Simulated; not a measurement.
# C₃H₃FO: single points with varied inputs

Aim: run C₃H₃FO under a spread of inputs, and see what each costs and gives.

The runs use an electronic-structure code, Gaussian basis; the settings change from run to run.

## Step 1: The relaxed structure

The structure was relaxed beforehand with PBE0-D4 in a triple-zeta def2 set.

SMILES `FC1C=CO1`, 8 atoms, charge 0, spin multiplicity 1.

Atoms are counted from 1 here; the program's logs count them from 0.

Bond lengths: F1–C2 1.345 Å, C2–C3 1.501 Å, C2–O5 1.454 Å, C2–H6 1.093 Å, C3–C4 1.331 Å, C3–H7 1.075 Å, C4–O5 1.381 Å, C4–H8 1.082 Å. Angles: F1–C2–C3 119.0°, F1–C2–O5 111.4°, F1–C2–H6 108.9°, C3–C2–O5 88.9°, C3–C2–H6 117.4°, O5–C2–H6 109.3°, C2–C3–C4 85.6°, C2–C3–H7 136.1°, C4–C3–H7 138.0°, C3–C4–O5 99.5°, C3–C4–H8 139.7°, O5–C4–H8 120.7°, C2–O5–C4 85.7°.

Geometry (Å):

```tsv
atom	x (Å)	y (Å)	z (Å)
F1	-1.09864	1.25032	1.08461
C2	-0.23798	0.81210	0.14891
C3	0.62867	-0.37466	0.45652
C4	-0.00938	-0.97188	-0.54705
O5	-0.91495	0.02053	-0.86507
H6	0.23909	1.67381	-0.32439
H7	1.45278	-0.58144	1.11521
H8	0.03260	-1.88597	-1.12443
```

## Step 2: PBE/cc-pVDZ

Options: D3(BJ) with three-body dispersion, high accuracy.

The input, in.yaml:

```yaml
crystal:
  periodic: [false, false, false]
  atoms:
    - {symbol: F, position_ang: [-1.098635, 1.250323, 1.084610]}
    - {symbol: C, position_ang: [-0.237976, 0.812095, 0.148909]}
    - {symbol: C, position_ang: [0.628668, -0.374662, 0.456520]}
    - {symbol: C, position_ang: [-0.009378, -0.971883, -0.547053]}
    - {symbol: O, position_ang: [-0.914947, 0.020527, -0.865070]}
    - {symbol: H, position_ang: [0.239090, 1.673807, -0.324395]}
    - {symbol: H, position_ang: [1.452777, -0.581436, 1.115212]}
    - {symbol: H, position_ang: [0.032600, -1.885970, -1.124433]}
basis:
  gaussian: {orbitals: cc-pVDZ}
hamiltonian: {xc: {name: PBE}, dispersion: d3bjatm}
accuracy: high
output: {forces: true}
```

Launch:

```sh
> dft run in.yaml --threads 2 --pin off --events-out ev --progress --plain --max-ram 4352MiB
```

Output, cut to the lines that bear on the results:

```text
Functional definition: PBE
  name "PBE"
  cite "Perdew, Burke & Ernzerhof, Phys. Rev. Lett. 77, 3865 (1996) doi:10.1103/PhysRevLett.77.3865"
  parent pbe
[...]
1959 factors; integrals over basis functions are off by at most 2.9e-9 eV
[...]
mean field -7913.23709906 eV, -290.8060996055 hartree, gradient 7.1e-8 eV, S^2 0.000000; 0 other end points of the search recorded, 0 dependent functions left out
[...]
reference -7913.23710172 eV, -290.8060997036 hartree; 19, 19 occupied and 66, 66 virtual orbitals, 1959 factors
Total energy: -7913.36292405 eV, -290.8107235889 hartree
Atom 0 at    -1.098635     1.250323     1.084610 Å, force    -0.546839     0.306029     0.583793 eV/Å
Atom 1 at    -0.237976     0.812095     0.148909 Å, force     0.286424    -0.055803     0.241773 eV/Å
Atom 2 at     0.628668    -0.374662     0.456520 Å, force     0.520103     0.316802     0.721692 eV/Å
Atom 3 at    -0.009378    -0.971883    -0.547053 Å, force    -0.166955    -0.504797    -0.414792 eV/Å
Atom 4 at    -0.914947     0.020527    -0.865070 Å, force    -0.876615     0.089708    -0.839604 eV/Å
Atom 5 at     0.239090     1.673807    -0.324395 Å, force     0.303134     0.465492    -0.315255 eV/Å
Atom 6 at     1.452777    -0.581436     1.115212 Å, force     0.484624    -0.111851     0.373826 eV/Å
Atom 7 at     0.032600    -1.885970    -1.124433 Å, force    -0.003876    -0.505579    -0.351432 eV/Å
Dipole moment:     0.350205    -0.116531    -0.073329 e Å
```

Wall time 4.4 s (2 threads of Arm Neoverse V1, shared host).

Largest force 1.217 eV/Å, dipole 1.81 D.

## Step 3: revPBE/def2-mTZVPP

Set apart from the defaults: D4 dispersion.

Edit in.yaml of step 2 so:

```diff
@@ -12,5 +12,4 @@
 basis:
-  gaussian: {orbitals: cc-pVDZ}
-hamiltonian: {xc: {name: PBE}, dispersion: d3bjatm}
-accuracy: high
+  gaussian: {orbitals: def2-mTZVPP}
+hamiltonian: {xc: {name: revPBE}, dispersion: d4}
 output: {forces: true}
```

Same command.

Output, cut to the lines that bear on the results:

```text
Functional definition: revPBE
  name "revPBE"
  cite "Zhang & Yang, Phys. Rev. Lett. 80, 890 (1998) doi:10.1103/PhysRevLett.80.890"
  cite "Perdew, Burke & Ernzerhof, Phys. Rev. Lett. 77, 3865 (1996) doi:10.1103/PhysRevLett.77.3865"
[...]
1029 factors; their error is unknown
[...]
mean field -7922.14918801 eV, -291.1336128338 hartree, gradient 1.1e-5 eV, S^2 0.000000; 0 other end points of the search recorded, 0 dependent functions left out
[...]
reference -7922.14922264 eV, -291.1336141065 hartree; 19, 19 occupied and 101, 101 virtual orbitals, 1029 factors
Total energy: -7922.63118440 eV, -291.1513258743 hartree
Atom 0 at    -1.098635     1.250323     1.084610 Å, force    -0.686719     0.387250     0.767657 eV/Å
Atom 1 at    -0.237976     0.812095     0.148909 Å, force     0.672595     0.354597     0.056600 eV/Å
Atom 2 at     0.628668    -0.374662     0.456520 Å, force     0.582977     0.054436     0.665902 eV/Å
Atom 3 at    -0.009378    -0.971883    -0.547053 Å, force     0.136092    -0.865373    -0.360043 eV/Å
Atom 4 at    -0.914947     0.020527    -0.865070 Å, force    -1.067839     0.090300    -0.973456 eV/Å
Atom 5 at     0.239090     1.673807    -0.324395 Å, force     0.152320     0.242177    -0.160652 eV/Å
Atom 6 at     1.452777    -0.581436     1.115212 Å, force     0.211634    -0.035427     0.169721 eV/Å
Atom 7 at     0.032600    -1.885970    -1.124433 Å, force    -0.001060    -0.227959    -0.165729 eV/Å
Dipole moment:     0.396295    -0.140304    -0.082367 e Å
```

It took 1.8 s on 2 threads of Arm Neoverse V1, shared host.

Largest force 1.448 eV/Å, dipole 2.06 D.

## Step 4: r2SCAN50/6-31++G**

This run has D3(BJ) with three-body dispersion.

Edit in.yaml of step 3 so:

```diff
@@ -12,4 +12,4 @@
 basis:
-  gaussian: {orbitals: def2-mTZVPP}
-hamiltonian: {xc: {name: revPBE}, dispersion: d4}
+  gaussian: {orbitals: "6-31++G**"}
+hamiltonian: {xc: {name: r2SCAN50}, dispersion: d3bjatm}
 output: {forces: true}
```

The command is unchanged.

Output, cut to the lines that bear on the results:

```text
Functional definition: r2SCAN50
  name "r2SCAN50"
  cite "Bursch, Neugebauer, Ehlert & Grimme, J. Chem. Phys. 156, 134105 (2022) doi:10.1063/5.0086040"
  cite "Furness, Kaplan, Ning, Perdew & Sun, J. Phys. Chem. Lett. 11, 8208 (2020) doi:10.1021/acs.jpclett.0c02405"
  cite "Furness, Kaplan, Ning, Perdew & Sun, J. Phys. Chem. Lett. 11, 9248 (2020) doi:10.1021/acs.jpclett.0c03077"
  parent r2scan
[...]
996 factors; integrals over basis functions are off by at most 6.5e-4 eV
[...]
mean field -7915.83171756 eV, -290.9014500769 hartree, gradient 1.9e-5 eV, S^2 0.000000; 0 other end points of the search recorded, 0 dependent functions left out
[...]
reference -7915.83173625 eV, -290.9014507636 hartree; 19, 19 occupied and 94, 94 virtual orbitals, 996 factors
Total energy: -7915.87170327 eV, -290.9029195245 hartree
Atom 0 at    -1.098635     1.250323     1.084610 Å, force     0.236311    -0.164619    -0.254479 eV/Å
Atom 1 at    -0.237976     0.812095     0.148909 Å, force    -0.116831    -0.103292    -0.357505 eV/Å
Atom 2 at     0.628668    -0.374662     0.456520 Å, force    -0.240521    -0.025379    -0.210355 eV/Å
Atom 3 at    -0.009378    -0.971883    -0.547053 Å, force    -0.062174     0.241743     0.040972 eV/Å
Atom 4 at    -0.914947     0.020527    -0.865070 Å, force     0.580063     0.006645     0.599148 eV/Å
Atom 5 at     0.239090     1.673807    -0.324395 Å, force    -0.185715    -0.239901     0.168565 eV/Å
Atom 6 at     1.452777    -0.581436     1.115212 Å, force    -0.194017     0.045212    -0.140930 eV/Å
Atom 7 at     0.032600    -1.885970    -1.124433 Å, force    -0.017116     0.239591     0.154583 eV/Å
Dipole moment:     0.509463    -0.195410    -0.085007 e Å
```

It took 5 s on 2 threads of Arm Neoverse V1, shared host.

Largest force 0.834 eV/Å, dipole 2.65 D.

## Step 5: r2SCAN50/cc-pVTZ

Set apart from the defaults: charge -1, multiplicity 2, D4 dispersion, relativity set to none.

Edit in.yaml of step 4 so:

```diff
@@ -12,4 +12,6 @@
 basis:
-  gaussian: {orbitals: "6-31++G**"}
-hamiltonian: {xc: {name: r2SCAN50}, dispersion: d3bjatm}
+  gaussian: {orbitals: cc-pVTZ}
+total_charge: -1
+magnetization: {spin_polarized: true, initial_magnetization: 1}
+hamiltonian: {xc: {name: r2SCAN50}, dispersion: d4, pseudopotentials: {relativity: none}}
 output: {forces: true}
```

Launched as before.

Output, cut to the lines that bear on the results:

```text
Functional definition: r2SCAN50
  name "r2SCAN50"
  cite "Bursch, Neugebauer, Ehlert & Grimme, J. Chem. Phys. 156, 134105 (2022) doi:10.1063/5.0086040"
  cite "Furness, Kaplan, Ning, Perdew & Sun, J. Phys. Chem. Lett. 11, 8208 (2020) doi:10.1021/acs.jpclett.0c02405"
  cite "Furness, Kaplan, Ning, Perdew & Sun, J. Phys. Chem. Lett. 11, 9248 (2020) doi:10.1021/acs.jpclett.0c03077"
  parent r2scan
[...]
1129 factors; their error is unknown
[...]
mean field -7916.49558142 eV, -290.9258466237 hartree, gradient 4.0e-5 eV, S^2 0.758154; 0 other end points of the search recorded, 0 dependent functions left out
[...]
reference -7916.49558738 eV, -290.9258468430 hartree; 20, 19 occupied and 172, 173 virtual orbitals, 1129 factors
Total energy: -7916.54285672 eV, -290.9275839588 hartree
Atom 0 at    -1.098635     1.250323     1.084610 Å, force    -0.714477     0.763210     0.532043 eV/Å
Atom 1 at    -0.237976     0.812095     0.148909 Å, force     1.419032    -2.359863    -1.020745 eV/Å
Atom 2 at     0.628668    -0.374662     0.456520 Å, force     1.085399     2.954257     3.236411 eV/Å
Atom 3 at    -0.009378    -0.971883    -0.547053 Å, force    -0.925879    -4.521116    -3.571001 eV/Å
Atom 4 at    -0.914947     0.020527    -0.865070 Å, force    -0.260514     1.995285     0.821942 eV/Å
Atom 5 at     0.239090     1.673807    -0.324395 Å, force    -0.386854     0.556567     0.125077 eV/Å
Atom 6 at     1.452777    -0.581436     1.115212 Å, force    -0.164471     0.241769    -0.236439 eV/Å
Atom 7 at     0.032600    -1.885970    -1.124433 Å, force    -0.052237     0.369890     0.112712 eV/Å
Dipole moment:    -0.023988     0.338367     0.041471 e Å
```

Run time: 14 s. Hardware: 2 threads of Arm Neoverse V1, shared host; peak memory 0.53 GiB.

Largest force 5.835 eV/Å, ⟨S²⟩ 0.758.

## Step 6: SPW92/pcseg-2

Options: multiplicity 3, atoms shaken by 0.08 Å, high accuracy.

The input, in.yaml:

```yaml
crystal:
  periodic: [false, false, false]
  atoms:
    - {symbol: F, position_ang: [-1.043473, 1.196369, 1.063033]}
    - {symbol: C, position_ang: [-0.344500, 0.824152, 0.237676]}
    - {symbol: C, position_ang: [0.640140, -0.449989, 0.554918]}
    - {symbol: C, position_ang: [-0.047684, -1.020363, -0.410389]}
    - {symbol: O, position_ang: [-0.833578, 0.090421, -0.786322]}
    - {symbol: H, position_ang: [0.239620, 1.742844, -0.263247]}
    - {symbol: H, position_ang: [1.550050, -0.583161, 1.266056]}
    - {symbol: H, position_ang: [-0.069232, -1.927451, -1.144493]}
basis:
  gaussian: {orbitals: pcseg-2}
magnetization: {spin_polarized: true, initial_magnetization: 2}
hamiltonian: {xc: {name: SPW92}}
accuracy: high
output: {forces: true}
```

Same command.

Output, cut to the lines that bear on the results:

```text
Functional definition: SPW92
  name "SPW92"
  cite "Dirac, Proc. Camb. Phil. Soc. 26, 376 (1930) doi:10.1017/S0305004100016108"
  cite "Slater, Phys. Rev. 81, 385 (1951) doi:10.1103/PhysRev.81.385"
  cite "Perdew & Wang, Phys. Rev. B 45, 13244 (1992) doi:10.1103/PhysRevB.45.13244"
[...]
3469 factors; integrals over basis functions are off by at most 3.4e-9 eV
[...]
mean field -7857.97547959 eV, -288.7752725479 hartree, gradient 1.0e-7 eV, S^2 2.004315; 2 other end points of the search recorded, 0 dependent functions left out
[...]
reference -7857.97548332 eV, -288.7752726849 hartree; 20, 18 occupied and 172, 174 virtual orbitals, 3469 factors
Total energy: -7857.97548332 eV, -288.7752726849 hartree
Atom 0 at    -1.043473     1.196369     1.063033 Å, force    -9.093602     4.012561     9.663215 eV/Å
Atom 1 at    -0.344500     0.824152     0.237676 Å, force    13.290475    -1.614272    -7.549138 eV/Å
Atom 2 at     0.640140    -0.449989     0.554918 Å, force     4.287674     5.769223     7.472563 eV/Å
Atom 3 at    -0.047684    -1.020363    -0.410389 Å, force    -5.579661    -5.766590    -8.563721 eV/Å
Atom 4 at    -0.833578     0.090421    -0.786322 Å, force    -0.986508    -3.170538    -1.492384 eV/Å
Atom 5 at     0.239620     1.742844    -0.263247 Å, force    -0.711583    -0.999472     0.729503 eV/Å
Atom 6 at     1.550050    -0.583161     1.266056 Å, force    -1.606199     0.035373    -1.551608 eV/Å
Atom 7 at    -0.069232    -1.927451    -1.144493 Å, force     0.399405     1.733715     1.291570 eV/Å
Dipole moment:     0.206803     0.027760     0.077220 e Å
```

It took 19 s on 2 threads of Arm Neoverse V1, shared host; peak memory 0.97 GiB.

Largest force 15.370 eV/Å, dipole 1.07 D, ⟨S²⟩ 2.004.

## Step 7: CAM-B3LYP/6-31++G**

Set apart from the defaults: atoms shaken by 0.15 Å, D3(BJ) with three-body dispersion.

The input, in.yaml:

```yaml
crystal:
  periodic: [false, false, false]
  atoms:
    - {symbol: F, position_ang: [-1.387691, 1.162992, 1.128613]}
    - {symbol: C, position_ang: [-0.442393, 1.117076, 0.306069]}
    - {symbol: C, position_ang: [0.755961, -0.250745, 0.386754]}
    - {symbol: C, position_ang: [0.025876, -1.023275, -0.425870]}
    - {symbol: O, position_ang: [-0.896529, -0.058562, -0.863863]}
    - {symbol: H, position_ang: [0.302909, 1.653517, 0.035088]}
    - {symbol: H, position_ang: [1.823238, -0.755867, 1.212193]}
    - {symbol: H, position_ang: [-0.160679, -1.788524, -1.138605]}
basis:
  gaussian: {orbitals: "6-31++G**"}
hamiltonian: {xc: {name: CAM-B3LYP}, dispersion: d3bjatm}
```

Same command.

Output, cut to the lines that bear on the results:

```text
Functional definition: CAM-B3LYP
  name "CAM-B3LYP"
  cite "Yanai, Tew & Handy, Chem. Phys. Lett. 393, 51 (2004) doi:10.1016/j.cplett.2004.06.011"
  cite "Iikura, Tsuneda, Yanai & Hirao, J. Chem. Phys. 115, 3540 (2001) doi:10.1063/1.1383587"
  cite "Becke, Phys. Rev. A 38, 3098 (1988) doi:10.1103/PhysRevA.38.3098"
  cite "Lee, Yang & Parr, Phys. Rev. B 37, 785 (1988) doi:10.1103/PhysRevB.37.785"
  cite "Vosko, Wilk & Nusair, Can. J. Phys. 58, 1200 (1980) doi:10.1139/p80-159"
[...]
  # Exact exchange under (alpha + beta erf(omega r))/r, Becke's under what is left of 1/r.
[...]
1064 factors; their error is unknown
286 factors; integrals over basis functions are off by at most 2.2e-5 eV
[...]
mean field -7913.78664615 eV, -290.8262950889 hartree, gradient 3.6e-5 eV, S^2 0.000000; 0 other end points of the search recorded, 0 dependent functions left out
reference -7913.78679307 eV, -290.8263004881 hartree; 19, 19 occupied and 94, 94 virtual orbitals, 1064 factors
Total energy: -7913.88341386 eV, -290.8298512364 hartree
```

Wall time 2.3 s (2 threads of Arm Neoverse V1, shared host).

## Step 8: PBEsol/6-31G*

This run has unrestricted orbitals, density fitting with def2-universal-jkfit.

The input, in.yaml:

```yaml
crystal:
  periodic: [false, false, false]
  atoms:
    - {symbol: F, position_ang: [-1.098635, 1.250323, 1.084610]}
    - {symbol: C, position_ang: [-0.237976, 0.812095, 0.148909]}
    - {symbol: C, position_ang: [0.628668, -0.374662, 0.456520]}
    - {symbol: C, position_ang: [-0.009378, -0.971883, -0.547053]}
    - {symbol: O, position_ang: [-0.914947, 0.020527, -0.865070]}
    - {symbol: H, position_ang: [0.239090, 1.673807, -0.324395]}
    - {symbol: H, position_ang: [1.452777, -0.581436, 1.115212]}
    - {symbol: H, position_ang: [0.032600, -1.885970, -1.124433]}
basis:
  gaussian: {orbitals: "6-31G*", fitting: {mean_field: def2-universal-jkfit}}
magnetization: {spin_polarized: true, initial_magnetization: 0}
hamiltonian: {xc: {name: PBEsol}}
output: {forces: true}
```

Same command.

Output, cut to the lines that bear on the results:

```text
Functional definition: PBEsol
  name "PBEsol"
  cite "Perdew et al., Phys. Rev. Lett. 100, 136406 (2008) doi:10.1103/PhysRevLett.100.136406"
  cite "Perdew, Burke & Ernzerhof, Phys. Rev. Lett. 77, 3865 (1996) doi:10.1103/PhysRevLett.77.3865"
  parent pbesol
[...]
433 factors; integrals over basis functions are off by at most 5.3e-2 eV
[...]
mean field -7884.72200521 eV, -289.7581892350 hartree, gradient 6.0e-5 eV, S^2 0.000000; 0 other end points of the search recorded, 0 dependent functions left out
[...]
reference -7884.72202187 eV, -289.7581898472 hartree; 19, 19 occupied and 62, 62 virtual orbitals, 433 factors
Total energy: -7884.72202187 eV, -289.7581898472 hartree
Atom 0 at    -1.098635     1.250323     1.084610 Å, force    -0.274255     0.178012     0.305209 eV/Å
Atom 1 at    -0.237976     0.812095     0.148909 Å, force     0.078028    -0.206921     0.311450 eV/Å
Atom 2 at     0.628668    -0.374662     0.456520 Å, force     0.377136     0.302635     0.546063 eV/Å
Atom 3 at    -0.009378    -0.971883    -0.547053 Å, force    -0.172421    -0.188673    -0.243848 eV/Å
Atom 4 at    -0.914947     0.020527    -0.865070 Å, force    -0.626028     0.060213    -0.652902 eV/Å
Atom 5 at     0.239090     1.673807    -0.324395 Å, force     0.237897     0.355612    -0.268448 eV/Å
Atom 6 at     1.452777    -0.581436     1.115212 Å, force     0.395986    -0.089173     0.306728 eV/Å
Atom 7 at     0.032600    -1.885970    -1.124433 Å, force    -0.016343    -0.411705    -0.304251 eV/Å
Dipole moment:     0.375027    -0.121554    -0.055219 e Å
```

Run time: 1.7 s. Hardware: 2 threads of Arm Neoverse V1, shared host.

Largest force 0.907 eV/Å, dipole 1.91 D, ⟨S²⟩ 0.000.

## Step 9: BHLYP/6-31++G**

This run has multiplicity 3, D3(BJ) with three-body dispersion.

Edit in.yaml of step 8 so:

```diff
@@ -12,5 +12,5 @@
 basis:
-  gaussian: {orbitals: "6-31G*", fitting: {mean_field: def2-universal-jkfit}}
-magnetization: {spin_polarized: true, initial_magnetization: 0}
-hamiltonian: {xc: {name: PBEsol}}
+  gaussian: {orbitals: "6-31++G**"}
+magnetization: {spin_polarized: true, initial_magnetization: 2}
+hamiltonian: {xc: {name: BHLYP}, dispersion: d3bjatm}
 output: {forces: true}
```

Launched as before.

Output, cut to the lines that bear on the results:

```text
Functional definition: BHLYP
  name "BHLYP"
  cite "Becke, J. Chem. Phys. 98, 1372 (1993) doi:10.1063/1.464304"
  cite "Becke, Phys. Rev. A 38, 3098 (1988) doi:10.1103/PhysRevA.38.3098"
  cite "Lee, Yang & Parr, Phys. Rev. B 37, 785 (1988) doi:10.1103/PhysRevB.37.785"
[...]
996 factors; integrals over basis functions are off by at most 6.5e-4 eV
[...]
mean field -7914.10486567 eV, -290.8379894405 hartree, gradient 3.6e-5 eV, S^2 2.011052; 0 other end points of the search recorded, 0 dependent functions left out
[...]
reference -7914.10507116 eV, -290.8379969921 hartree; 20, 18 occupied and 93, 95 virtual orbitals, 996 factors
Total energy: -7914.26885231 eV, -290.8440158381 hartree
Atom 0 at    -1.098635     1.250323     1.084610 Å, force    -0.137973     0.045515     0.284103 eV/Å
Atom 1 at    -0.237976     0.812095     0.148909 Å, force     0.536637     0.762880    -0.500177 eV/Å
Atom 2 at     0.628668    -0.374662     0.456520 Å, force     3.040808     4.750116     6.301622 eV/Å
Atom 3 at    -0.009378    -0.971883    -0.547053 Å, force    -4.345647    -6.198532    -7.916185 eV/Å
Atom 4 at    -0.914947     0.020527    -0.865070 Å, force     1.413058    -0.034670     1.451923 eV/Å
Atom 5 at     0.239090     1.673807    -0.324395 Å, force    -0.269226     0.076958     0.283883 eV/Å
Atom 6 at     1.452777    -0.581436     1.115212 Å, force    -0.206792     0.156221    -0.155278 eV/Å
Atom 7 at     0.032600    -1.885970    -1.124433 Å, force    -0.030865     0.441511     0.250109 eV/Å
Dipole moment:     0.538584    -0.099223    -0.007092 e Å
```

Wall time 4.5 s (2 threads of Arm Neoverse V1, shared host); peak memory 0.27 GiB.

Largest force 10.953 eV/Å, dipole 2.63 D, ⟨S²⟩ 2.011.

## Step 10: B2GP-PLYP/STO-3G

Set apart from the defaults: charge +1, multiplicity 2, a grid of angular degree 47, the search for lower states set to full.

Edit in.yaml of step 9 so:

```diff
@@ -12,5 +12,6 @@
 basis:
-  gaussian: {orbitals: "6-31++G**"}
-magnetization: {spin_polarized: true, initial_magnetization: 2}
-hamiltonian: {xc: {name: BHLYP}, dispersion: d3bjatm}
-output: {forces: true}
+  gaussian: {orbitals: STO-3G, final_grid: {core_spheres: 20, valence_spheres: 16, degree: 47}}
+total_charge: 1
+magnetization: {spin_polarized: true, initial_magnetization: 1}
+hamiltonian: {xc: {name: B2GP-PLYP}}
+scf: {lower_state_search: full}
```

The command is unchanged.

Output, cut to the lines that bear on the results:

```text
Functional definition: B2GP-PLYP
  name "B2GP-PLYP"
  cite "Karton, Tarnopolsky, Lamère, Schatz & Martin, J. Phys. Chem. A 112, 12868 (2008) doi:10.1021/jp801805p"
  cite "Becke, Phys. Rev. A 38, 3098 (1988) doi:10.1103/PhysRevA.38.3098"
  cite "Lee, Yang & Parr, Phys. Rev. B 37, 785 (1988) doi:10.1103/PhysRevB.37.785"
[...]
401 factors; integrals over basis functions are off by at most 4.1e-5 eV
[...]
mean field -7791.58949094 eV, -286.3356324631 hartree, gradient 9.0e-6 eV, S^2 0.834714; 6 other end points of the search recorded, 0 dependent functions left out
5 core orbitals not correlated: weight in the atoms' cores, before any rotation towards them, 1.000 or more for the frozen orbitals, at most 0.000 for the correlated occupied ones
reference -7791.58956118 eV, -286.3356350443 hartree; 14, 13 occupied and 9, 10 virtual orbitals, 401 factors
second order -7.31133639 eV of doubles, -0.00000000 eV of singles
Total energy: -7794.22164228 eV, -286.4323622407 hartree
```

It took 6.5 s on 2 threads of Arm Neoverse V1, shared host.

⟨S²⟩ 0.835.

## Step 11: The runs in one table

```tsv
level	charge	multiplicity	geometry	functions	energy (eV)	time
PBE/cc-pVDZ	0	1	relaxed	85	-7913.363	4.4 s
revPBE/def2-mTZVPP	0	1	relaxed	120	-7922.631	1.8 s
r2SCAN50/6-31++G**	0	1	relaxed	113	-7915.872	5 s
r2SCAN50/cc-pVTZ	-1	2	relaxed	192	-7916.543	14 s
SPW92/pcseg-2	0	3	shaken	192	-7857.975	19 s
CAM-B3LYP/6-31++G**	0	1	shaken	113	-7913.883	2.3 s
PBEsol/6-31G*	0	1	relaxed	81	-7884.722	1.7 s
BHLYP/6-31++G**	0	3	relaxed	113	-7914.269	4.5 s
B2GP-PLYP/STO-3G	1	2	relaxed	28	-7794.222	6.5 s
```

## Step 12: What came out

| quantity | value |
| --- | --- |
| runs | 9 |
| quickest | PBEsol/6-31G*, 1.7 s |
| slowest | SPW92/pcseg-2, 19 s |
| spread of total energies, same state and geometry | 37.9 eV |
| dipole, same state and geometry | 1.81 to 2.65 D |

In words: SPW92/pcseg-2 took 11 times as long as PBEsol/6-31G*. The jobs differ in tasks and options as well as level. Total energies at one charge and spin differ by 38 eV between levels, so only differences within one level mean anything. At the PBE0-D4/def2-TZVP geometry and in the same state, runs without warnings or point charges leave forces up to 1.45 eV/Å (revPBE/def2-mTZVPP). At that geometry and state the dipole changes by 47 % between the lowest and highest value.
